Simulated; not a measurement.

Aim: run SiNH (singlet) at one geometry under a spread of methods and options, and see what each costs and gives.

Computed with an electronic-structure code, Gaussian basis. Level: the settings change from run to run.

15 further runs of the same task are left out: 4 for a known fault of the program, 7 that didn't finish, 4 set aside as unsound or not needed.

### Step 1. The geometry

The geometry derives from a PBE0/def2-TZVP stationary point (not a proven minimum). All distances are scaled together.

3 atoms, charge 0, spin multiplicity 1.

Atoms are counted from 1 here; the program's logs count them from 0.

Bond lengths: Si1–N2 1.351 Å, Si1–H3 1.291 Å. Angles: N2–Si1–H3 180.0°.

Coordinates:

```xyz
3
charge 0, multiplicity 1
Si    0.0000    0.0000    0.0202
N     0.0000    0.0000   -1.3312
H     0.0000    0.0000    1.3110
```

### Step 2. CCSD(T)/def2-mTZVP

in.yaml reads:

```yaml
crystal:
  periodic: [false, false, false]
  atoms:
    - {symbol: Si, position_ang: [0.000000, 0.000000, 0.020191]}
    - {symbol: N, position_ang: [0.000000, 0.000000, -1.331229]}
    - {symbol: H, position_ang: [0.000000, 0.000000, 1.311038]}
basis:
  gaussian: {orbitals: def2-mTZVP}
magnetization: {spin_polarized: true, initial_magnetization: 0}
hamiltonian: {xc: {name: PBE0}}
correlation: {method: ccsd_t, electrons: valence}
```

Launch:

```console
dft run in.yaml --threads 1 --pin off --events-out ev --progress --plain --max-ram 2393MiB
```

Standard output (excerpt; [...] marks lines left out):

```text
Functional definition: PBE0
  name "PBE0"
  cite "Adamo & Barone, J. Chem. Phys. 110, 6158 (1999) doi:10.1063/1.478522"
  cite "Perdew, Burke & Ernzerhof, Phys. Rev. Lett. 77, 3865 (1996) doi:10.1103/PhysRevLett.77.3865"
  parent pbe
[...]
373 factors; integrals over basis functions are off by at most 1.3e-3 eV
[...]
mean field -9373.09523659 eV, -344.4548966327 hartree, gradient 9.1e-6 eV, S^2 0.000000; 0 other end points of the search recorded, 0 dependent functions left out
6 core orbitals not correlated: weight in the atoms' cores, before any rotation towards them, 1.000 or more for the frozen orbitals, at most 0.000 for the correlated occupied ones
reference -9353.58271393 eV, -343.7378246507 hartree; 5, 5 occupied and 33, 33 virtual orbitals, 373 factors
second order -7.77625594 eV of doubles, -0.23178292 eV of singles
cycle   1  -7.07866727 eV  change    9.2e-1 eV  update   1.4e-1
[...]
cycle  11  -7.61706563 eV  change    1.1e-6 eV  update   4.5e-6
perturbative correction -0.45079503 eV, -0.0165664118 hartree
Total energy: -9361.65057459 eV, -344.0343130615 hartree
```

It took 1.7 s on 1 thread of Arm Neoverse V1, shared host.

From the report: ⟨S²⟩ of the determinant 0.000 (pure singlet: 0.00); correlation -8.0679 eV; T1 0.006; largest double amplitude 0.08. The orbitals are Kohn-Sham ones, so correlation energy and T1 don't compare with those on Hartree-Fock orbitals.

### Step 3. BCCD/def2-SVPD

in.yaml reads:

```yaml
crystal:
  periodic: [false, false, false]
  atoms:
    - {symbol: Si, position_ang: [0.000000, 0.000000, 0.020191]}
    - {symbol: N, position_ang: [0.000000, 0.000000, -1.331229]}
    - {symbol: H, position_ang: [0.000000, 0.000000, 1.311038]}
basis:
  gaussian: {orbitals: def2-SVPD}
magnetization: {spin_polarized: true, initial_magnetization: 0}
hamiltonian: {xc: {name: PBE0}, pseudopotentials: {relativity: none}}
correlation: {method: bccd, electrons: outside_noble_gas}
scf: {lower_state_search: off}
output: {forces: true}
```

The command is unchanged.

Standard output (excerpt; [...] marks lines left out):

```text
Functional definition: PBE0
  name "PBE0"
  cite "Adamo & Barone, J. Chem. Phys. 110, 6158 (1999) doi:10.1063/1.478522"
  cite "Perdew, Burke & Ernzerhof, Phys. Rev. Lett. 77, 3865 (1996) doi:10.1103/PhysRevLett.77.3865"
  parent pbe
[...]
503 factors; integrals over basis functions are off by at most 1.2e-3 eV
[...]
mean field -9368.86816415 eV, -344.2995545856 hartree, gradient 6.4e-7 eV, S^2 0.000000; 0 other end points of the search recorded, 0 dependent functions left out
6 core orbitals not correlated: weight in the atoms' cores, before any rotation towards them, 1.000 or more for the frozen orbitals, at most 0.000 for the correlated occupied ones
reference -9349.36985952 eV, -343.5830051067 hartree; 5, 5 occupied and 41, 41 virtual orbitals, 503 factors
second order -8.00887053 eV of doubles, -0.21656259 eV of singles
cycle   1  -7.38379102 eV  change    8.3e-1 eV  update   1.5e-1
[...]
cycle  14  -7.92655893 eV  change    2.2e-6 eV  update   5.7e-7
[...]
Total energy: -9357.29641845 eV, -343.8743007746 hartree
Atom 0 at     0.000000     0.000000     0.020191 Å, force    -0.000000    -0.000000    16.611498 eV/Å
Atom 1 at     0.000000     0.000000    -1.331229 Å, force    -0.000000     0.000000   -21.995241 eV/Å
Atom 2 at     0.000000     0.000000     1.311038 Å, force    -0.000000    -0.000000     5.383742 eV/Å
Dipole moment:    -0.000000    -0.000000     1.059611 e Å
Checks for a lower state left out: starts, cluster_reference, orbital_swaps, neighbouring_geometries, increment
```

It took 6.5 s on 1 thread of Arm Neoverse V1, shared host.

From the report: ⟨S²⟩ of the determinant 0.000 (pure singlet: 0.00); correlation -7.9266 eV; largest double amplitude 0.07.

### Step 4. CCSD(T) on UHF/6-31G

in.yaml reads:

```yaml
crystal:
  periodic: [false, false, false]
  atoms:
    - {symbol: Si, position_ang: [0.000000, 0.000000, 0.020191]}
    - {symbol: N, position_ang: [0.000000, 0.000000, -1.331229]}
    - {symbol: H, position_ang: [0.000000, 0.000000, 1.311038]}
basis:
  gaussian: {orbitals: 6-31G}
magnetization: {spin_polarized: true, initial_magnetization: 0}
correlation: {method: ccsd_t, electrons: all, diis_vectors: 4}
output: {forces: true}
```

Launched as before.

Standard output (excerpt; [...] marks lines left out):

```text
Functional definition: HF
  name "HF"
  cite "Fock, Z. Phys. 61, 126 (1930) doi:10.1007/BF01340294"
  parent pbe
[...]
307 factors; integrals over basis functions are off by at most 8.3e-5 eV
[...]
mean field -9350.63119227 eV, -343.6293582305 hartree, gradient 2.1e-6 eV, S^2 0.259573; 7 other end points of the search recorded, 0 dependent functions left out
determinant -9350.63119227 eV, -343.6293582305 hartree, with singles and doubles -9355.96380359 eV, -343.8253280819 hartree
determinant -9350.59662999 eV, -343.6280880900 hartree, with singles and doubles -9355.96204927 eV, -343.8252636117 hartree
determinant -9350.63119227 eV, -343.6293582305 hartree, with singles and doubles -9355.96212993 eV, -343.8252665760 hartree
determinant -9350.59662999 eV, -343.6280880900 hartree, with singles and doubles -9355.96082564 eV, -343.8252186443 hartree
reference -9350.59662999 eV, -343.6280880900 hartree; 11, 11 occupied and 13, 13 virtual orbitals, 307 factors
second order -5.41080133 eV of doubles, -0.00000000 eV of singles
cycle   1  -5.36419471 eV  change    9.5e-7 eV  update   2.2e-6
perturbative correction -0.20053396 eV, -0.0073694870 hartree
[...]
Total energy: -9356.16135865 eV, -343.8325880964 hartree
Atom 0 at     0.000000     0.000000     0.020191 Å, force    -0.000000     0.000000    19.917223 eV/Å
Atom 1 at     0.000000     0.000000    -1.331229 Å, force     0.000000    -0.000000   -25.719273 eV/Å
Atom 2 at     0.000000     0.000000     1.311038 Å, force     0.000000     0.000000     5.802050 eV/Å
Dipole moment:    -0.000000    -0.000000     0.932998 e Å
```

It took 2.6 s on 1 thread of Arm Neoverse V1, shared host.

From the report: ⟨S²⟩ of the determinant 0.000 (pure singlet: 0.00); correlation -5.5647 eV; T1 0.015; largest double amplitude 0.11.

### Step 5. CCSDT on UHF/def2-SVP

in.yaml, as its differences from that of step 4:

```diff
@@ -7,5 +7,5 @@
 basis:
-  gaussian: {orbitals: 6-31G}
+  gaussian: {orbitals: def2-SVP}
 magnetization: {spin_polarized: true, initial_magnetization: 0}
-correlation: {method: ccsd_t, electrons: all, diis_vectors: 4}
+correlation: {method: ccsdt, electrons: valence}
 output: {forces: true}
```

Same command.

Standard output (excerpt; [...] marks lines left out):

```text
Functional definition: HF
  name "HF"
  cite "Fock, Z. Phys. 61, 126 (1930) doi:10.1007/BF01340294"
  parent pbe
[...]
590 factors; integrals over basis functions are off by at most 2.6e-7 eV
[...]
mean field -9349.54049669 eV, -343.5892759071 hartree, gradient 2.2e-6 eV, S^2 0.066007; 12 other end points of the search recorded, 0 dependent functions left out
determinant -9349.54049669 eV, -343.5892759071 hartree, with singles and doubles -9356.93865615 eV, -343.8611532528 hartree
determinant -9346.06139286 eV, -343.4614211997 hartree, with singles and doubles -9352.17417522 eV, -343.6860618079 hartree
determinant -9349.53847648 eV, -343.5892016657 hartree, with singles and doubles -9356.94173099 eV, -343.8612662511 hartree
determinant -9349.54049669 eV, -343.5892759071 hartree, with singles and doubles -9356.94045453 eV, -343.8612193419 hartree
determinant -9349.53847648 eV, -343.5892016657 hartree, with singles and doubles -9356.94272619 eV, -343.8613028238 hartree
6 core orbitals not correlated: weight in the atoms' cores, before any rotation towards them, 1.000 or more for the frozen orbitals, at most 0.000 for the correlated occupied ones
reference -9349.53847648 eV, -343.5892016657 hartree; 5, 5 occupied and 26, 26 virtual orbitals, 590 factors
second order -7.16103274 eV of doubles, -0.00000000 eV of singles
cycle   1  -6.94390533 eV  change    2.2e-1 eV  update   1.4e-1
[...]
cycle  17  -7.79557647 eV  change   -2.6e-7 eV  update   4.1e-7
[...]
Total energy: -9357.33405295 eV, -343.8756838171 hartree
Atom 0 at     0.000000     0.000000     0.020191 Å, force     0.000000    -0.000000    16.872411 eV/Å
Atom 1 at     0.000000     0.000000    -1.331229 Å, force    -0.000000     0.000000   -22.366498 eV/Å
Atom 2 at     0.000000     0.000000     1.311038 Å, force    -0.000000     0.000000     5.494087 eV/Å
Dipole moment:    -0.000000     0.000000     0.891574 e Å
```

Run time: 42 s. Hardware: 1 thread of Arm Neoverse V1, shared host; peak memory 0.55 GiB.

From the report: ⟨S²⟩ of the determinant 0.000 (pure singlet: 0.00); correlation -7.7956 eV; T1 0.030; largest double amplitude 0.11.

### Step 6. All runs side by side

```
                                level         correlated  functions  energy (eV)   time
CCSD(T)/def2-mTZVP (on PBE0 orbitals)            valence         44   -9361.6506  1.7 s
    BCCD/def2-SVPD (on PBE0 orbitals)  outside noble gas         52   -9357.2964  6.5 s
                 CCSD(T) on UHF/6-31G                all         24   -9356.1614  2.6 s
                CCSDT on UHF/def2-SVP            valence         37   -9357.3341   42 s
```

### Step 7. Summary of results

| quantity | value |
| --- | --- |
| runs | 4 |
| quickest | CCSD(T)/def2-mTZVP (on PBE0 orbitals), 1.7 s |
| slowest | CCSDT on UHF/def2-SVP, 42 s |

**Reading.** Total energies in different bases, with other cores or another treatment of relativity can't be set against each other. CCSDT on UHF/def2-SVP took 25 times as long as CCSD(T)/def2-mTZVP (on PBE0 orbitals); the jobs differ in more than the method.
